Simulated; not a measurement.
Species: C2H3N, charge 0, singlet. C2H3N (SMILES CC#N).
B3LYP-D3(BJ)/def2-TZVP minimum from the program:
```
C
H 1 1.0902
H 1 1.0902 2 108.78
H 1 1.0902 2 108.78 3 118.36
C 1 1.4544 2 110.15 3 -120.82
N 5 1.1493 3 150.78 1 180.00
```

Wanted: enthalpy of formation at 298 K (by atomisation, with harmonic B3LYP-D3(BJ) thermal terms and the atoms' measured values of the G2/97 table; no spin-orbit terms), in kJ/mol. Open shells are spin-unrestricted; no spin-orbit coupling. CBS(X,Y): correlation extrapolated as X^-3, Hartree-Fock from the larger set (Q,5: extrapolated as (X+1)exp(-9√X)). A bracket is a step between two methods taken in the basis named. Functionals run without relativity, which enters their misses. Double hybrids freeze cores in their MP2 part. 'core' is core correlation in cc-pwCVTZ, 'X2C' scalar relativity in cc-pVTZ-DK, both at CCSD(T). For partners of very few electrons the exact lower level stands in for a higher one.

Measured: 18.0 kcal/mol, 75.3 kJ/mol (G2/97 table in ASE (Curtiss et al.)); atomic spin-orbit terms, which the calculations lack, would raise the computed values.

**Question.** How far off this value is PBE/def2-TZVPD, in which direction, and which of these levels come nearer: B3LYP/def2-TZVPD, PBE0/def2-TZVPD, B2PLYP/def2-TZVPD, CCSD(T)/CBS(cc-pVQZ,cc-pV5Z) + core + X2C?

**Answer.** PBE gives -4.3 kJ/mol, 79.6 kJ/mol below it. Errors of the others: B3LYP/def2-TZVPD 1.9; PBE0/def2-TZVPD -5.7; B2PLYP/def2-TZVPD 15.3; CCSD(T)/CBS(cc-pVQZ,cc-pV5Z) + core + X2C 0.9; CCSD(T)/CBS(cc-pVQZ,cc-pV5Z) + [CCSDT(Q) - CCSD(T)]/cc-pVDZ + core + X2C -2.3 kJ/mol. Nearer than PBE: B3LYP/def2-TZVPD, PBE0/def2-TZVPD, B2PLYP/def2-TZVPD, CCSD(T)/CBS(cc-pVQZ,cc-pV5Z) + core + X2C, CCSD(T)/CBS(cc-pVQZ,cc-pV5Z) + [CCSDT(Q) - CCSD(T)]/cc-pVDZ + core + X2C.
